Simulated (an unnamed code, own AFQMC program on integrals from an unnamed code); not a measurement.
# AlSi+ (singlet): quantum Monte Carlo beside coupled cluster, 6-31G, part 2 of 4

unnamed code, Gaussian basis, and an in-house AFQMC program on its integrals; all values are calculated; 6-31G, frozen cores. The steps go on from the part before.

**14. CCSD(T) on RHF**

Contents of in.yaml:

```yaml
crystal:
  periodic: [false, false, false]
  atoms:
    - {symbol: Si, position_ang: [0.000000, 0.000000, 0.000000]}
    - {symbol: Al, position_ang: [0.000000, 0.000000, 2.397686]}
basis:
  gaussian: {orbitals: "def2-QZVPP.json"}
total_charge: 1
magnetization: {spin_polarized: false}
correlation: {method: ccsd_t, electrons: outside_noble_gas}
```

Launch:

```bash
$ dft run in.yaml --threads 1 --pin off --events-out ev --progress --plain --max-ram 24576MiB --backend cuda --devices 0, --max-vram 18GiB
```

Output, cut to the lines that bear on the results:

```text
Functional definition: HF
  name "HF"
  cite "Fock, Z. Phys. 61, 126 (1930) doi:10.1007/BF01340294"
  parent pbe
[...]
826 factors; integrals over basis functions are off by at most 9.9e-4 eV
[...]
mean field -14435.24443894 eV, -530.4854485708 hartree, gradient 1.8e-6 eV, S^2 0.000000; 14 other end points of the search recorded, 0 dependent functions left out; unrestricted orbitals would lower it
[...]
10 core orbitals not correlated: weight in the atoms' cores, before any rotation towards them, 1.000 or more for the frozen orbitals, at most 0.000 for the correlated occupied ones
reference -14435.04302231 eV, -530.4780466463 hartree; 3, 3 occupied and 127, 127 virtual orbitals, 826 factors
second order -3.70691518 eV of doubles, -0.00000000 eV of singles
cycle   1  -4.47137665 eV  change   -1.6e-6 eV  update   1.7e-6
perturbative correction -0.31257825 eV, -0.0114870387 hartree
Total energy: -14439.82697720 eV, -530.6538537460 hartree
```

Wall time 29 s (1 × NVIDIA H100 80GB HBM3 with 1 thread of AMD EPYC 7R13 (Zen 3), shared host).

From the report: correlation -4.7840 eV; T1 0.036; largest double amplitude 0.15.

**15. PBE (unrestricted)**

Contents of in.yaml:

```yaml
crystal:
  periodic: [false, false, false]
  atoms:
    - {symbol: Si, position_ang: [0.000000, 0.000000, 0.000000]}
    - {symbol: Al, position_ang: [0.000000, 0.000000, 2.397686]}
basis:
  gaussian: {orbitals: def2-TZVP}
total_charge: 1
magnetization: {spin_polarized: true, initial_magnetization: 0}
hamiltonian: {xc: {name: PBE}}
output: {orbitals: {seedname: orbitals}}
```

Launch:

```bash
$ dft run in.yaml --threads 1 --pin off --events-out ev --progress --plain --max-ram 8192MiB --backend cpu
```

Output, cut to the lines that bear on the results:

```text
Functional definition: PBE
  name "PBE"
  cite "Perdew, Burke & Ernzerhof, Phys. Rev. Lett. 77, 3865 (1996) doi:10.1103/PhysRevLett.77.3865"
  parent pbe
[...]
511 factors; their error is unknown
[...]
mean field -14456.39131588 eV, -531.2625819645 hartree, gradient 6.7e-6 eV, S^2 1.010344; 15 other end points of the search recorded, 0 dependent functions left out
reference -14456.39134763 eV, -531.2625831315 hartree; 13, 13 occupied and 61, 61 virtual orbitals, 511 factors
Total energy: -14456.39134763 eV, -531.2625831315 hartree
```

Run time: 11 s. Hardware: 1 thread of AMD EPYC 7R13 (Zen 3), shared host.

From the report: ⟨S²⟩ of the determinant 1.010 (pure singlet: 0.00). The determinant of PBE (⟨S²⟩ 1.01) is far from a pure spin state, so its energy mixes those of several spin states; that is harmless only where they are near-degenerate.

**16. r2SCAN (unrestricted)**

in.yaml, as its differences from that of step 15:

```diff
@@ -9,3 +9,2 @@
 magnetization: {spin_polarized: true, initial_magnetization: 0}
-hamiltonian: {xc: {name: PBE}}
-output: {orbitals: {seedname: orbitals}}
+hamiltonian: {xc: {name: r2SCAN}}
```

Launched as before.

Output, cut to the lines that bear on the results:

```text
Functional definition: r2SCAN
  name "r2SCAN"
  cite "Furness, Kaplan, Ning, Perdew & Sun, J. Phys. Chem. Lett. 11, 8208 (2020) doi:10.1021/acs.jpclett.0c02405"
  cite "Furness, Kaplan, Ning, Perdew & Sun, J. Phys. Chem. Lett. 11, 9248 (2020) doi:10.1021/acs.jpclett.0c03077"
  parent r2scan
[...]
511 factors; their error is unknown
[...]
mean field -14462.33656935 eV, -531.4810659996 hartree, gradient 4.5e-6 eV, S^2 1.022295; 14 other end points of the search recorded, 0 dependent functions left out
reference -14462.33658335 eV, -531.4810665143 hartree; 13, 13 occupied and 61, 61 virtual orbitals, 511 factors
Total energy: -14462.33658335 eV, -531.4810665143 hartree
```

Run time: 26 s. Hardware: 1 thread of AMD EPYC 7R13 (Zen 3), shared host.

From the report: ⟨S²⟩ of the determinant 1.022 (pure singlet: 0.00). The determinant of r2SCAN (⟨S²⟩ 1.02) is far from a pure spin state, so its energy mixes those of several spin states; that is harmless only where they are near-degenerate.

**17. PBE0 (unrestricted)**

in.yaml, as its differences from that of step 16:

```diff
@@ -9,2 +9,3 @@
 magnetization: {spin_polarized: true, initial_magnetization: 0}
-hamiltonian: {xc: {name: r2SCAN}}
+hamiltonian: {xc: {name: PBE0}}
+output: {orbitals: {seedname: orbitals}}
```

The command is unchanged.

Output, cut to the lines that bear on the results:

```text
Functional definition: PBE0
  name "PBE0"
  cite "Adamo & Barone, J. Chem. Phys. 110, 6158 (1999) doi:10.1063/1.478522"
  cite "Perdew, Burke & Ernzerhof, Phys. Rev. Lett. 77, 3865 (1996) doi:10.1103/PhysRevLett.77.3865"
  parent pbe
[...]
547 factors; their error is unknown
[...]
mean field -14457.48898137 eV, -531.3029204274 hartree, gradient 5.2e-6 eV, S^2 1.052728; 16 other end points of the search recorded, 0 dependent functions left out
reference -14457.48900498 eV, -531.3029212952 hartree; 13, 13 occupied and 61, 61 virtual orbitals, 547 factors
Total energy: -14457.48900498 eV, -531.3029212952 hartree
```

It took 14 s on 1 thread of AMD EPYC 7R13 (Zen 3), shared host.

From the report: ⟨S²⟩ of the determinant 1.053 (pure singlet: 0.00). The determinant of PBE0 (⟨S²⟩ 1.05) is far from a pure spin state, so its energy mixes those of several spin states; that is harmless only where they are near-degenerate.

**18. B3LYP (unrestricted)**

in.yaml, as its differences from that of step 17:

```diff
@@ -9,3 +9,2 @@
 magnetization: {spin_polarized: true, initial_magnetization: 0}
-hamiltonian: {xc: {name: PBE0}}
-output: {orbitals: {seedname: orbitals}}
+hamiltonian: {xc: {name: B3LYP}}
```

Launched as before.

Output, cut to the lines that bear on the results:

```text
Functional definition: B3LYP
  name "B3LYP"
  cite "Stephens, Devlin, Chabalowski & Frisch, J. Phys. Chem. 98, 11623 (1994) doi:10.1021/j100096a001"
  cite "Becke, Phys. Rev. A 38, 3098 (1988) doi:10.1103/PhysRevA.38.3098"
  cite "Lee, Yang & Parr, Phys. Rev. B 37, 785 (1988) doi:10.1103/PhysRevB.37.785"
  cite "Vosko, Wilk & Nusair, Can. J. Phys. 58, 1200 (1980) doi:10.1139/p80-159"
[...]
520 factors; their error is unknown
[...]
mean field -14465.06577854 eV, -531.5813625877 hartree, gradient 8.1e-6 eV, S^2 1.028617; 17 other end points of the search recorded, 0 dependent functions left out
reference -14465.06596013 eV, -531.5813692609 hartree; 13, 13 occupied and 61, 61 virtual orbitals, 520 factors
Total energy: -14465.06596013 eV, -531.5813692609 hartree
```

It took 15 s on 1 thread of AMD EPYC 7R13 (Zen 3), shared host.

From the report: ⟨S²⟩ of the determinant 1.029 (pure singlet: 0.00). The determinant of B3LYP (⟨S²⟩ 1.03) is far from a pure spin state, so its energy mixes those of several spin states; that is harmless only where they are near-degenerate.

**19. wB97M-V (unrestricted)**

in.yaml, as its differences from that of step 18:

```diff
@@ -9,2 +9,3 @@
 magnetization: {spin_polarized: true, initial_magnetization: 0}
-hamiltonian: {xc: {name: B3LYP}}
+hamiltonian: {xc: {name: wB97M-V}}
+output: {orbitals: {seedname: orbitals}}
```

The command is unchanged.

Output, cut to the lines that bear on the results:

```text
Functional definition: wB97M-V
  name "wB97M-V"
  cite "Mardirossian & Head-Gordon, J. Chem. Phys. 144, 214110 (2016) doi:10.1063/1.4952647"
  cite "Becke, J. Chem. Phys. 107, 8554 (1997) doi:10.1063/1.475007"
  cite "Vydrov & Van Voorhis, J. Chem. Phys. 133, 244103 (2010) doi:10.1063/1.3521275"
  # Of w^i u^j: cxij and so on, Table III.
[...]
  gx(w, u) = 1 - cx + cx01*u + cx10*w
[...]
      + integral(e_c_pw_mod_opposite_spin*gos(b97_w_opposite, b97_u_opposite)) + vv10(b, c)
511 factors; their error is unknown
115 factors; integrals over basis functions are off by at most 1.1e-4 eV
[...]
mean field -14463.00691288 eV, -531.5057006700 hartree, gradient 4.9e-6 eV, S^2 1.011318; 9 other end points of the search recorded, 0 dependent functions left out
reference -14463.00694665 eV, -531.5057019110 hartree; 13, 13 occupied and 61, 61 virtual orbitals, 511 factors
Total energy: -14463.00694665 eV, -531.5057019110 hartree
```

It took 30 s on 1 thread of AMD EPYC 7R13 (Zen 3), shared host.

From the report: ⟨S²⟩ of the determinant 1.011 (pure singlet: 0.00). The determinant of wB97M-V (⟨S²⟩ 1.01) is far from a pure spin state, so its energy mixes those of several spin states; that is harmless only where they are near-degenerate.

**20. B2PLYP (unrestricted)**

in.yaml, as its differences from that of step 19:

```diff
@@ -9,3 +9,3 @@
 magnetization: {spin_polarized: true, initial_magnetization: 0}
-hamiltonian: {xc: {name: wB97M-V}}
-output: {orbitals: {seedname: orbitals}}
+hamiltonian: {xc: {name: B2PLYP}}
+correlation: {electrons: outside_noble_gas}
```

The command is unchanged.

Output, cut to the lines that bear on the results:

```text
Functional definition: B2PLYP
  name "B2PLYP"
  cite "Grimme, J. Chem. Phys. 124, 034108 (2006) doi:10.1063/1.2148954"
  cite "Becke, Phys. Rev. A 38, 3098 (1988) doi:10.1103/PhysRevA.38.3098"
  cite "Lee, Yang & Parr, Phys. Rev. B 37, 785 (1988) doi:10.1103/PhysRevB.37.785"
[...]
450 factors; integrals over basis functions are off by at most 9.4e-4 eV
[...]
mean field -14456.60314994 eV, -531.2703667226 hartree, gradient 4.9e-7 eV, S^2 1.036434; 13 other end points of the search recorded, 0 dependent functions left out
10 core orbitals not correlated: weight in the atoms' cores, before any rotation towards them, 1.000 or more for the frozen orbitals, at most 0.000 for the correlated occupied ones
reference -14456.60326627 eV, -531.2703709977 hartree; 3, 3 occupied and 61, 61 virtual orbitals, 450 factors
second order -3.23941366 eV of doubles, -0.00000000 eV of singles
Total energy: -14457.47790796 eV, -531.3025134869 hartree
```

It took 13 s on 1 thread of AMD EPYC 7R13 (Zen 3), shared host.

From the report: ⟨S²⟩ of the determinant 1.036 (pure singlet: 0.00). The determinant of B2PLYP (⟨S²⟩ 1.04) is far from a pure spin state, so its energy mixes those of several spin states; that is harmless only where they are near-degenerate.

**21. Phaseless AFQMC, CISD trial on RHF**

It reads the integrals that the CCSD(T) run on this determinant wrote.

Launch:

```bash
$ afqmc ham --method phaseless --trial cisd --walkers 4000 --populations 20 --least-time 60 --time-step 0.005 --steps-per-block 50 --equilibration-blocks 28 --max-blocks 4000 --target-error 0.00015 --factor-cut 1e-05 --seed 4383 --release-times 0.24,0.51,0.99,1.62,2.4 --release-step 0.03 --release-every 3 --taylor-order 6
```

Output:

```text
orbitals 16  electrons 3 3  factors 86 of 278
reference energy -530.40676747 Eh
CCSD correlation -0.09771103 Eh in 17 cycles, weight of the determinant in the CISD state 0.7982
energy of the start -530.504466 Eh
 block  time / (1/Eh)  mean weight  energy / Eh
     1     0.250  1.0000  -530.503807
     2     0.500  1.0000  -530.503651
     3     0.750  1.0000  -530.503783
     4     1.000  1.0000  -530.504149
     5     1.250  1.0000  -530.504411
     6     1.500  1.0000  -530.504880
     7     1.750  0.9999  -530.505341
     8     2.000  1.0000  -530.505656
     9     2.250  1.0000  -530.505968
    10     2.500  1.0000  -530.506148
    11     2.750  0.9998  -530.506087
    13     3.250  1.0000  -530.506827
    15     3.750  1.0000  -530.506976
    17     4.250  1.0000  -530.507527
    19     4.750  1.0000  -530.507537
    21     5.250  1.0000  -530.507846
    23     5.750  0.9999  -530.508077
    25     6.250  0.9999  -530.507833
    27     6.750  1.0000  -530.508107
    29     7.250  0.9999  -530.507658
    31     7.750  1.0000  -530.507926
    33     8.250  0.9999  -530.508009
    35     8.750  1.0000  -530.508076
    37     9.250  0.9995  -530.508507
    39     9.750  1.0001  -530.507638
    41    10.250  1.0000  -530.507638
    43    10.750  0.9999  -530.507194
    45    11.250  0.9998  -530.506792
    47    11.750  1.0000  -530.507127
    49    12.250  0.9997  -530.507366
    51    12.750  0.9997  -530.507073
    53    13.250  1.0002  -530.507597
    55    13.750  1.0001  -530.507635
    57    14.250  0.9999  -530.507744
    59    14.750  0.9999  -530.507703
    61    15.250  0.9999  -530.507352
    63    15.750  1.0000  -530.507505
    65    16.250  1.0001  -530.507797
    67    16.750  1.0000  -530.507469
    69    17.250  1.0000  -530.507580
    71    17.750  1.0001  -530.506997
    73    18.250  1.0000  -530.506890
    75    18.750  1.0000  -530.507308
    77    19.250  1.0000  -530.507779
    79    19.750  1.0000  -530.507735
    81    20.250  1.0000  -530.507895
    83    20.750  0.9998  -530.507292
    85    21.250  1.0001  -530.506986
    87    21.750  0.9999  -530.507279
error from the spread of 20 populations
released: time / (1/Eh)  energy / Eh  error  mean overlap
  0.24  -530.507731  0.000138  1.0015
  0.51  -530.508088  0.000129  1.0003
  0.99  -530.508477  0.000137  0.9985
  1.62  -530.508639  0.000121  0.9986
  2.40  -530.508871  0.000146  0.9971
energy -530.507500 +/- 0.000147 Eh
```

Energy -14435.8445 ± 0.0040 eV. Caveats: constraint bias not in the error.

**22. UHF**

Contents of in.yaml:

```yaml
crystal:
  periodic: [false, false, false]
  atoms:
    - {symbol: Si, position_ang: [0.000000, 0.000000, 0.000000]}
    - {symbol: Al, position_ang: [0.000000, 0.000000, 2.397686]}
basis:
  gaussian: {orbitals: 6-31G}
total_charge: 1
magnetization: {spin_polarized: true, initial_magnetization: 0}
hamiltonian: {xc: hf}
output: {orbitals: {seedname: orbitals}}
```

Launch:

```bash
$ dft run in.yaml --threads 1 --pin off --events-out ev --progress --plain --max-ram 24576MiB --backend cuda --devices 0, --max-vram 18GiB
```

Output, cut to the lines that bear on the results:

```text
Functional definition: HF
  name "HF"
  cite "Fock, Z. Phys. 61, 126 (1930) doi:10.1007/BF01340294"
  parent pbe
[...]
278 factors; integrals over basis functions are off by at most 1.1e-4 eV
[...]
mean field -14434.49440329 eV, -530.4578852692 hartree, gradient 1.6e-6 eV, S^2 1.047747; 10 other end points of the search recorded, 0 dependent functions left out
reference -14434.49440329 eV, -530.4578852692 hartree; 13, 13 occupied and 13, 13 virtual orbitals, 278 factors
Total energy: -14434.49440329 eV, -530.4578852692 hartree
```

It took 7 s on 1 × NVIDIA H100 80GB HBM3 with 1 thread of AMD EPYC 7R13 (Zen 3), shared host.

From the report: ⟨S²⟩ of the determinant 1.048 (pure singlet: 0.00). The determinant of HF (⟨S²⟩ 1.05) is far from a pure spin state, so its energy mixes those of several spin states; that is harmless only where they are near-degenerate.

[end of part 2 of 4]
